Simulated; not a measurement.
**Data sheet: CuAu (DFT)**

CuAu:
```
CELL_PARAMETERS angstrom
      2.87722     0.00000     0.00000
      0.00000     2.87722     0.00000
      0.00000     0.00000     3.62435
ATOMIC_POSITIONS crystal
  Cu 0.50000 0.50000 0.50000
  Au 0.00000 0.00000 0.00000
```

Space group P4/mmm (No. 123), L1₀ or tetragonal B2; conventional cell a = b = 2.8772 Å, c = 3.6243 Å, α = β = γ = 90.00°.

Method: the unnamed program at the PBE level (PAW). Geometry: relaxed at this level of theory. Other levels are named where they apply.

**Cell and energy**

| Item | Result |
|---|---|
| Volume per atom | 15.00 Å³ |
| Density | 14.42 g/cm³ |
| Formation energy from the elements (no fitted shifts) | -55 meV/atom |

**Electronic structure**

| Property | Value |
|---|---|
| Electronic character | metallic (no gap) |
| Density of states at the Fermi level | 0.31 states/eV per atom (mean over ±0.08 eV) |
| Gap with spin–orbit coupling | none (metallic) |

**Mechanics**

| Property | Result |
|---|---|
| Bulk modulus (Birch–Murnaghan fit) | 141 GPa |
| Pressure derivative B′ | 5.5 |

Measured values beside these (the calculation is for a static lattice, so differences also hold thermal and zero-point effects unless the basis says static lattice):

| quantity | measured | PBE | basis and source |
|---|---|---|---|
| a (Å) | 2.800 | 2.877 | temperature not stated; as given in Niraj K. Nepal, Santosh Adhikari, Jefferson E. Bates et al., Physical review. B. (2019), arXiv:1905.09348 |
| c (Å) | 3.670 | 3.624 | temperature not stated; as given in arXiv:1607.02532 |
| ΔH_f (eV/atom) | -0.09 | -0.05 | room temperature; 320 K; as given in Niraj K. Nepal, Santosh Adhikari, Jefferson E. Bates et al., Physical review. B. (2019), arXiv:1905.09348 |

The cell was relaxed with PBE under the symmetry of its start. The run is not spin-polarised. Axis ratios of metals converge slowly with the k-mesh, so a and c are less sure than the volume. The references are the lowest solids computed at this level, not always the standard phases. Spin–orbit coupling is left out wherever it is not named.

Potentials: the later of the program's two PAW sets.
